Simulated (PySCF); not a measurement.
B3LYP has the VWN-RPA correlation part, as in Gaussian. 

These are B3LYP-D3(BJ)/def2-TZVP (PySCF) values and carry that method's errors.

```python
import json, numpy as np
from pyscf import gto, dft
from fastk import lowrank_exchange
atoms = """
C      2.254807    -0.195151    -0.517939
C      1.088703    -0.404954    -0.326565
C     -0.332042    -0.627108    -0.089798
C     -1.127597     0.678886     0.036795
H      3.286836    -0.014049    -0.690913
H     -0.451936    -1.223046     0.819700
H     -0.738860    -1.230388    -0.906659
H     -1.043213     1.272182    -0.873918
H     -0.754129     1.279566     0.866385
H     -2.182572     0.464057     0.212931
"""
def scf(charge, spin, dm0=None):
    mol = gto.M(atom=atoms, basis='def2-tzvp', ecp={}, charge=charge, spin=spin, verbose=4, max_memory=15120)
    mf = dft.KS(mol, xc='b3lyp').density_fit(auxbasis="def2-universal-jkfit")
    mf.disp = 'd3bj'
    mf.grids.level = 3
    mf.conv_tol = 1e-8
    mf.max_cycle = 60
    mf.kernel(dm0)
    if not mf.converged:
        mf = mf.newton().run(mf.mo_coeff, mf.mo_occ).undo_soscf()
    return mf
mf = scf(0, 0)
lowrank_exchange(mf)  # same exchange matrices as the stock routine, built faster for response steps
e, occ = np.ravel(mf.mo_energy), np.ravel(mf.mo_occ)
ev = 27.211386245988
occupied, empty = np.sort(e[occ > 0]) * ev, np.sort(e[occ == 0]) * ev
print("highest occupied levels (eV):", np.round(occupied[-6:], 3))
print("lowest empty levels (eV):", np.round(empty[:6], 3))
res = dict(converged=bool(mf.converged), energy=mf.e_tot, dispersion=float(mf.get_dispersion()) if mf.do_disp() else 0.0, nlc=bool(mf.do_nlc()), nao=mf.mol.nao, cycles=mf.cycles,
           occupied=occupied[-8:].tolist(), empty=empty[:8].tolist(), dipole=mf.dip_moment().tolist(), s2=float(mf.spin_square()[0]),
           mulliken=mf.mulliken_pop(verbose=3)[1].tolist(), meta_lowdin=mf.mulliken_meta(verbose=3)[1].tolist())
mf.grids = dft.gen_grid.Grids(mf.mol).set(level=1).build()  # coarser grid for the response steps
for singlet, n in ((True, 6), (False, 3)):
    td = mf.TDA(); td.singlet = singlet; td.nstates = n; td.conv_tol = 1e-4; td.kernel(); td.analyze(verbose=3)
    res["singlets" if singlet else "triplets"] = dict(e=(td.e * ev).tolist(), converged=np.ravel(td.converged).tolist(), f=td.oscillator_strength().tolist() if singlet else None)
dm = mf.make_rdm1()
res["vertical"] = []
for charge, spin in [(1, 1)]:
    ion = scf(charge, spin, np.array([dm / 2, dm / 2]) if dm.ndim == 2 else dm.sum(0))
    res["vertical"].append(dict(charge=charge, spin=spin, energy=ion.e_tot, converged=bool(ion.converged), s2=float(ion.spin_square()[0]), homo=float(np.ravel(ion.mo_energy)[np.ravel(ion.mo_occ) > 0].max() * ev)))
json.dump(res, open("result.json", "w"))
```

Output (fastk is a local helper that only speeds up exchange builds; the second block of atomic charges is the meta-Löwdin one):

```
nuclear repulsion = 103.032086050388
number of shells = 68
number of NR pGTOs = 232
number of NR cGTOs = 160
basis = def2-tzvp
ecp = {}

******** <class 'pyscf.df.df_jk.DFRKS'> ********
method = DFRKS
initial guess = minao
damping factor = 0
level_shift factor = 0
DIIS = <class 'pyscf.scf.diis.CDIIS'>
diis_start_cycle = 1
diis_space = 8
diis_damp = 0
SCF conv_tol = 1e-08
SCF conv_tol_grad = None
SCF max_cycles = 60
direct_scf = False
XC library pyscf.dft.libxc version 7.1.2
    S. Lehtola, C. Steigemann, M. J. T. Oliveira, and M. A. L. Marques,  SoftwareX 7, 1–5 (2018)
XC functionals = b3lyp
    P. J. Stephens, F. J. Devlin, C. F. Chabalowski, and M. J. Frisch,  J. Phys. Chem. 98, 11623 (1994)
radial grids:
    Treutler-Ahlrichs [JCP 102, 346 (1995); DOI:10.1063/1.469408] (M4) radial grids

becke partition: Becke, JCP 88, 2547 (1988); DOI:10.1063/1.454033
grids dens level: 3
symmetrized grids: False
small_rho_cutoff = 0
Initial guess from minao.
tot grids = 115320
******** <class 'pyscf.df.df.DF'> ********
auxbasis = def2-universal-jkfit
Calc dispersion correction with DFTD3.
Parameters: xc=b3lyp, version=d3bj, atm=False
init E= -156.288888500097
  HOMO = -0.327706298355035  LUMO = -0.039039832638162  gap/eV = 7.85501
cycle= 1 E= -155.994976196204  delta_E= 0.294  |g|= 0.429  |ddm|= 2.85
  HOMO = -0.197320049088633  LUMO = 0.0451449394451267  gap/eV = 6.59781
cycle= 2 E= -155.990460277116  delta_E= 0.00452  |g|= 0.443  |ddm|= 0.865
  HOMO = -0.274924317667027  LUMO = 0.0226093621577472  gap/eV = 8.09630
cycle= 3 E= -156.043040265814  delta_E= -0.0526  |g|= 0.0298  |ddm|= 0.469
  HOMO = -0.27439296941674  LUMO = 0.0238511212757697  gap/eV = 8.11564
cycle= 4 E= -156.043212716453  delta_E= -0.000172  |g|= 0.0132  |ddm|= 0.0371
  HOMO = -0.272990355442677  LUMO = 0.0240942940535702  gap/eV = 8.08409
cycle= 5 E= -156.043249673135  delta_E= -3.7e-05  |g|= 0.00457  |ddm|= 0.0125
  HOMO = -0.273396785309562  LUMO = 0.0240804546171006  gap/eV = 8.09477
cycle= 6 E= -156.043253586543  delta_E= -3.91e-06  |g|= 0.00247  |ddm|= 0.00445
  HOMO = -0.273472543395262  LUMO = 0.0240259914281881  gap/eV = 8.09535
cycle= 7 E= -156.043255095603  delta_E= -1.51e-06  |g|= 0.000382  |ddm|= 0.00159
  HOMO = -0.273446398423442  LUMO = 0.0240269715440197  gap/eV = 8.09466
cycle= 8 E= -156.043255131097  delta_E= -3.55e-08  |g|= 5.7e-05  |ddm|= 0.000516
  HOMO = -0.273446904349425  LUMO = 0.0240281982509057  gap/eV = 8.09471
cycle= 9 E= -156.043255131862  delta_E= -7.65e-10  |g|= 2.18e-05  |ddm|= 0.000103
  HOMO = -0.273445505063824  LUMO = 0.0240282616398053  gap/eV = 8.09467
Extra cycle  E= -156.043255131802  delta_E= 6.06e-11  |g|= 2.72e-05  |ddm|= 3.23e-05
converged SCF energy = -156.043255131802
highest occupied levels (eV): [-12.679 -11.078 -10.328 -10.109  -7.472  -7.441]
lowest empty levels (eV): [0.654 1.041 1.403 2.085 2.124 2.662]
Calc dispersion correction with DFTD3.
Parameters: xc=b3lyp, version=d3bj, atm=False
Dipole moment(X, Y, Z, Debye): -0.81550, -0.03459,  0.13390
 ** Mulliken atomic charges  **
charge of    0C =     -0.13101
charge of    1C =     -0.08338
charge of    2C =     -0.23203
charge of    3C =     -0.30595
charge of    4H =      0.18204
charge of    5H =      0.11779
charge of    6H =      0.11788
charge of    7H =      0.11247
charge of    8H =      0.11250
charge of    9H =      0.10970
 ** Mulliken atomic charges  **
charge of    0C =     -0.23774
charge of    1C =     -0.02646
charge of    2C =     -0.18712
charge of    3C =     -0.31609
charge of    4H =      0.16745
charge of    5H =      0.12912
charge of    6H =      0.12906
charge of    7H =      0.11550
charge of    8H =      0.11551
charge of    9H =      0.11075
tot grids = 35552

******** <class 'pyscf.tdscf.rks.TDA'> for <class 'pyscf.df.df_jk.DFRKS'> ********
nstates = 6 singlet
deg_eia_thresh = 1.000e-03
wfnsym = None
conv_tol = 0.0001
eigh lindep = 1e-12
eigh level_shift = 0
eigh max_cycle = 100

Excitation energies (eV)
[6.63167593 6.81154846 6.84853163 7.62497576 7.6268561  8.47019093]

** Singlet excitation energies and oscillator strengths **
Excited State   1:      6.63168 eV    186.96 nm  f=0.0000
Excited State   2:      6.81155 eV    182.02 nm  f=0.0077
Excited State   3:      6.84853 eV    181.04 nm  f=0.0006
Excited State   4:      7.62498 eV    162.60 nm  f=0.0230
Excited State   5:      7.62686 eV    162.56 nm  f=0.0344
Excited State   6:      8.47019 eV    146.38 nm  f=0.0019

******** <class 'pyscf.tdscf.rks.TDA'> for <class 'pyscf.df.df_jk.DFRKS'> ********
nstates = 3 triplet
deg_eia_thresh = 1.000e-03
wfnsym = None
conv_tol = 0.0001
eigh lindep = 1e-12
eigh level_shift = 0
eigh max_cycle = 100

Excitation energies (eV)
[5.49869219 5.95571852 5.96344996]

** Triplet excitation energies and oscillator strengths **
Excited State   1:      5.49869 eV    225.48 nm  f=0.0000
Excited State   2:      5.95572 eV    208.18 nm  f=0.0000
Excited State   3:      5.96345 eV    207.91 nm  f=0.0000

nuclear repulsion = 103.032086050388
number of shells = 68
number of NR pGTOs = 232
number of NR cGTOs = 160
basis = def2-tzvp
ecp = {}

******** <class 'pyscf.df.df_jk.DFUKS'> ********
method = DFUKS
initial guess = minao
damping factor = 0
level_shift factor = 0
DIIS = <class 'pyscf.scf.diis.CDIIS'>
diis_start_cycle = 1
diis_space = 8
diis_damp = 0
SCF conv_tol = 1e-08
SCF conv_tol_grad = None
SCF max_cycles = 60
direct_scf = False
number electrons alpha = 15  beta = 14
XC library pyscf.dft.libxc version 7.1.2
    S. Lehtola, C. Steigemann, M. J. T. Oliveira, and M. A. L. Marques,  SoftwareX 7, 1–5 (2018)
XC functionals = b3lyp
    P. J. Stephens, F. J. Devlin, C. F. Chabalowski, and M. J. Frisch,  J. Phys. Chem. 98, 11623 (1994)
radial grids:
    Treutler-Ahlrichs [JCP 102, 346 (1995); DOI:10.1063/1.469408] (M4) radial grids

becke partition: Becke, JCP 88, 2547 (1988); DOI:10.1063/1.454033
grids dens level: 3
symmetrized grids: False
small_rho_cutoff = 0
tot grids = 115320
******** <class 'pyscf.df.df.DF'> ********
auxbasis = def2-universal-jkfit
Calc dispersion correction with DFTD3.
Parameters: xc=b3lyp, version=d3bj, atm=False
init E= -156.043255131802
  alpha nocc = 15  HOMO = -0.273447236649871  LUMO = 0.0240283314552399
  beta  nocc = 14  HOMO = -0.274610140514399  LUMO = -0.273447236649872

WARN: HOMO -0.273447236649871 >= LUMO -0.273447236649872

cycle= 1 E= -155.618224839626  delta_E= 0.425  |g|= 0.271  |ddm|= 0.397
  alpha nocc = 15  HOMO = -0.55854995976533  LUMO = -0.316021158288103
  beta  nocc = 14  HOMO = -0.563261074685664  LUMO = -0.543996595012855
  HOMO = -0.558549959765  LUMO = -0.543996595013  gap/eV = 0.39602
cycle= 2 E= -155.450632560902  delta_E= 0.168  |g|= 0.548  |ddm|= 0.699
  alpha nocc = 15  HOMO = -0.563112982786105  LUMO = -0.222445599515997
  beta  nocc = 14  HOMO = -0.555746425441182  LUMO = -0.486714026788039
  HOMO = -0.555746425441  LUMO = -0.486714026788  gap/eV = 1.87847
cycle= 3 E= -155.661060551994  delta_E= -0.21  |g|= 0.137  |ddm|= 0.52
  alpha nocc = 15  HOMO = -0.551678412453931  LUMO = -0.214218020289796
  beta  nocc = 14  HOMO = -0.54434776329216  LUMO = -0.47302920444249
  HOMO = -0.544347763292  LUMO = -0.473029204442  gap/eV = 1.94068
cycle= 4 E= -155.6713246888  delta_E= -0.0103  |g|= 0.0365  |ddm|= 0.0979
  alpha nocc = 15  HOMO = -0.553453777974031  LUMO = -0.216939967517637
  beta  nocc = 14  HOMO = -0.545887994495002  LUMO = -0.468356735757464
  HOMO = -0.545887994495  LUMO = -0.468356735757  gap/eV = 2.10973
cycle= 5 E= -155.67176639939  delta_E= -0.000442  |g|= 0.0273  |ddm|= 0.0469
  alpha nocc = 15  HOMO = -0.554909068766885  LUMO = -0.217735291618147
  beta  nocc = 14  HOMO = -0.547196801327377  LUMO = -0.467437853499156
  HOMO = -0.547196801327  LUMO = -0.467437853499  gap/eV = 2.17035
cycle= 6 E= -155.672147310989  delta_E= -0.000381  |g|= 0.00834  |ddm|= 0.0196
  alpha nocc = 15  HOMO = -0.555365622276985  LUMO = -0.218202769259241
  beta  nocc = 14  HOMO = -0.547565392843788  LUMO = -0.467266187184748
  HOMO = -0.547565392844  LUMO = -0.467266187185  gap/eV = 2.18505
cycle= 7 E= -155.6721867567  delta_E= -3.94e-05  |g|= 0.0019  |ddm|= 0.00681
  alpha nocc = 15  HOMO = -0.555762006593878  LUMO = -0.218643754407462
  beta  nocc = 14  HOMO = -0.547901679844312  LUMO = -0.467455728207081
  HOMO = -0.547901679844  LUMO = -0.467455728207  gap/eV = 2.18905
cycle= 8 E= -155.672190342681  delta_E= -3.59e-06  |g|= 0.00054  |ddm|= 0.00302
  alpha nocc = 15  HOMO = -0.555843168494244  LUMO = -0.218746865501532
  beta  nocc = 14  HOMO = -0.547953835010688  LUMO = -0.46750629126629
  HOMO = -0.547953835011  LUMO = -0.467506291266  gap/eV = 2.18909
cycle= 9 E= -155.67219071477  delta_E= -3.72e-07  |g|= 0.000165  |ddm|= 0.00106
  alpha nocc = 15  HOMO = -0.555860392068744  LUMO = -0.218752838134818
  beta  nocc = 14  HOMO = -0.547955674230883  LUMO = -0.467508190782564
  HOMO = -0.547955674231  LUMO = -0.467508190783  gap/eV = 2.18909
cycle= 10 E= -155.672190757812  delta_E= -4.3e-08  |g|= 0.000126  |ddm|= 0.000324
  alpha nocc = 15  HOMO = -0.555868446823746  LUMO = -0.218757159634252
  beta  nocc = 14  HOMO = -0.54795307094167  LUMO = -0.467509311664021
  HOMO = -0.547953070942  LUMO = -0.467509311664  gap/eV = 2.18899
cycle= 11 E= -155.672190777378  delta_E= -1.96e-08  |g|= 3.51e-05  |ddm|= 0.000196
  alpha nocc = 15  HOMO = -0.555869266812522  LUMO = -0.218756161533142
  beta  nocc = 14  HOMO = -0.547948903602726  LUMO = -0.467507600555756
  HOMO = -0.547948903603  LUMO = -0.467507600556  gap/eV = 2.18892
cycle= 12 E= -155.672190780262  delta_E= -2.88e-09  |g|= 1.21e-05  |ddm|= 9.1e-05
  alpha nocc = 15  HOMO = -0.555866823217305  LUMO = -0.21875186876798
  beta  nocc = 14  HOMO = -0.547945562571814  LUMO = -0.46750447612235
  HOMO = -0.547945562572  LUMO = -0.467504476122  gap/eV = 2.18891
Extra cycle  E= -155.672190780464  delta_E= -2.02e-10  |g|= 1.02e-05  |ddm|= 3.77e-05
converged SCF energy = -155.672190780464  <S^2> = 0.7525434  2S+1 = 2.0025418
```

Cost: around 2.5 core-minutes (rough).
